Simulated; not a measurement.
## Data sheet: BaS (DFT)

BaS:
```cif
data_Ba4S4
_chemical_formula_sum 'Ba4 S4'
_space_group_name_H-M_alt 'Fm-3m'
_space_group_IT_number 225
_space_group_name_Hall '-F 4 2 3'
_cell_length_a 6.33152
_cell_length_b 6.33152
_cell_length_c 6.33152
_cell_angle_alpha 90.000
_cell_angle_beta 90.000
_cell_angle_gamma 90.000
loop_
_atom_site_label
_atom_site_type_symbol
_atom_site_symmetry_multiplicity
_atom_site_Wyckoff_symbol
_atom_site_fract_x
_atom_site_fract_y
_atom_site_fract_z
_atom_site_occupancy
Ba1 Ba 4 a 0.00000 0.00000 0.00000 1
S1 S 4 b 0.50000 0.50000 0.50000 1
```
(The calculation used a cell of 2 atoms; values per cell refer to that cell.)

Space group Fm-3m (No. 225), rock salt; conventional cell a = b = c = 6.3315 Å, α = β = γ = 90.00°.

Method: PBEsol (plane waves, PAW). The cell and atoms are relaxed at this level. Other levels are named where they apply.

Cell and energy:

* **Volume per atom**: 31.73 Å³
* **Density**: 4.43 g/cm³
* **Formation energy from the elements (no fitted shifts)**: -2.15 eV/atom

Electronic structure:

- Band gap: 2.04 eV (indirect)
- Valence-band maximum: at Γ
- Conduction-band minimum: at X (3 equivalent valleys)
- Smallest direct gap on the standard path: 2.13 eV
- Electron effective mass: 0.32, 0.32, 1.3 mₑ (principal values)
- Electron effective mass with spin–orbit coupling: 0.32, 0.32, 1.3 mₑ (principal values)
- Hole effective mass, band 1 of 3 at the edge: 2.6 along [100], 2.6 along [110], 0.75 along [111] (mₑ)
- Hole effective mass, band 2 of 3 at the edge: 2.6 along [100], 0.55 along [110], 0.75 along [111] (mₑ)
- Hole effective mass, band 3 of 3 at the edge: 0.21 along [100], 0.30 along [110], 0.35 along [111] (mₑ)
- Hole effective mass with spin–orbit coupling, band 1 of 2 at the edge: 2.8 along [100], 1.00 along [110], 0.72 along [111] (mₑ)
- Hole effective mass with spin–orbit coupling, band 2 of 2 at the edge: 0.29 along [100], 0.36 along [110], 0.42 along [111] (mₑ)
- HSE06 gap on the PBEsol cell: 3.07 eV
- Gap with spin–orbit coupling: 1.99 eV

Mechanics:

* **Bulk modulus (Birch–Murnaghan fit)**: 46.5 GPa
* **Pressure derivative B′**: 4.5
* **Elastic constants (relaxed ions, GPa)**: C11 = 104, C12 = 17.7, C44 = 18.2
* **Mechanical stability**: stable (all eigenvalues of C positive)
* **Hill bulk and shear moduli**: 46.5 and 26.0 GPa
* **Young's modulus**: 65.7 GPa
* **Poisson's ratio**: 0.26
* **Debye temperature from the elastic constants**: 253 K

Dielectric response:

Electronic dielectric constant ε∞ (DFPT): 4.99
Static dielectric constant ε0 (ions relaxed, cell fixed): 14.7
Born charges (a third of the trace): Ba +2.62, S -2.62 e

Phonons:

- Highest zone-centre frequency (without LO–TO term) = 145 cm⁻¹
- Zone-centre stability = no imaginary mode at Γ

Measured values beside these (the calculation is for a static lattice, so differences also hold thermal and zero-point effects unless the basis says static lattice):

| quantity | measured | PBEsol | basis and source |
|---|---|---|---|
| gap (eV) | 3.88 | 2.04 (1.99 with spin–orbit coupling); HSE06 3.07 | optical gap; below room temperature; 113 K; as given in M J Lucero, T M Henderson, G E Scuseria, Journal of Physics Condensed Matter (2012), arXiv:1111.4515 |
| a (Å) | 6.389 | 6.332 | room temperature; as given in M J Lucero, T M Henderson, G E Scuseria, Journal of Physics Condensed Matter (2012), arXiv:1111.4515 |
| ω_TO (cm⁻¹) | 150 | 145 | temperature not stated; as given in S. C. Rakesh Roshan, N. Yedukondalu, Rajmohan Muthaiah et al., ACS Applied Energy Materials (2021), arXiv:2110.13857 |
| ΔH_f (eV/atom) | -2.38 | -2.15 | room temperature; 298 K; as given in Yubo Zhang, Daniil A. Kitchaev, Julia Yang et al., npj Computational Materials (2018), doi:10.1038/s41524-018-0065-z |

Symmetry was held in the PBEsol relaxation. The references are the lowest solids computed at this level, not always the standard phases. Spin–orbit coupling is left out wherever it is not named.

Potentials: the later of the program's two PAW sets.
